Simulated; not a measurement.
## Fe, first-principles data

Fe:
```yaml
crystal:
  lattice:
    - [-1.43009, 1.43009, 1.43009]
    - [1.43009, -1.43009, 1.43009]
    - [1.43009, 1.43009, -1.43009]
  atoms:
    - { symbol: Fe, position: [0.00000, 0.00000, 0.00000] }
```
The run is spin-polarised; directions of the spins, atom by atom: ↑.

Space group Im-3m (No. 229), bcc (W type); conventional cell a = b = c = 2.8602 Å, α = β = γ = 90.00°.

Method: plane-wave PAW r²SCAN+D4. Structure relaxed to zero pressure with the same functional. Other levels are named where they apply.

**Cell and energy**

```json
{
  "volume_per_atom": "11.70 Å³",
  "density": "7.93 g/cm³"
}
```

**Electronic structure**

```json
{
  "electronic_character": "metallic (no gap)",
  "Density of states at the Fermi level": "0.73 states/eV per atom (mean over ±0.08 eV)"
}
```

**Magnetism**

```json
{
 "magnetic_order": "ferromagnetic",
 "net_moment": "2.65 μB per atom"
}
```

**Mechanics**

```json
{
 "Bulk modulus (Birch–Murnaghan fit)": "1780 kbar",
 "Pressure derivative B′": "3.0",
 "Elastic constants (relaxed ions, GPa)": "C11 = 221, C12 = 152, C44 = 99.5",
 "mechanical_stability": "stable (all eigenvalues of C positive)",
 "hill_bulk_and_shear_moduli": "175 and 65.2 GPa",
 "Young's modulus": "174 GPa",
 "Poisson's ratio": "0.33",
 "debye_temperature_from_the_elastic_constants": "422 K"
}
```

Measured values beside these (the calculation is for a static lattice, so differences also hold thermal and zero-point effects unless the basis says static lattice):

| quantity | measured | r²SCAN+D4 | basis and source |
|---|---|---|---|
| a (Å) | 2.853 | 2.860 | static lattice; 0 K; static lattice: zero-point anharmonic expansion removed; as given in Daniel Mejia-Rodriguez, S. B. Trickey, Physical review. B. (2018), arXiv:1807.09216 |
| B₀ (GPa) | 174 | 178 | static lattice; 0 K; corrected for temperature and zero-point phonon effects; as given in H. Levämäki, M. P. J. Punkkinen, K. Kokko et al., Physical Review B (2014), arXiv:1402.3671 |
| C11 (GPa) | 243 | 221 | 0 K or low temperature; 4 K; as given in Xianwei Sha, R. E. Cohen, Physical Review B (2006), arXiv:cond-mat/0612308 |
| C12 (GPa) | 138 | 152 | 0 K or low temperature; 4 K; as given in Xianwei Sha, R. E. Cohen, Physical Review B (2006), arXiv:cond-mat/0612308 |
| C44 (GPa) | 122 | 99.5 | 0 K or low temperature; 4 K; as given in Xianwei Sha, R. E. Cohen, Physical Review B (2006), arXiv:cond-mat/0612308 |

Symmetry was held in the r²SCAN+D4 relaxation. The final state is ferromagnetic, chosen from 3 collinear starts compared on coarse meshes (ties went to the first, and starts can fall back to one state), not a proven ground state. Textbook magnetic order: ferromagnetic. Other orbital occupations within this spin state were not tried. For itinerant 3d metals, meta-GGAs of the SCAN family and hybrids are commonly reported to give too large moments. The pairwise dispersion correction was not fitted to metals. As this level gives no gap, shear constants depend on the k-mesh and smearing (Fermi–Dirac, 0.1 eV here).

Potentials: the earlier of the program's two PAW sets. The files were generated under PBE; for other functionals the program regenerates the frozen cores, and for LDA and PBEsol the local potential too.
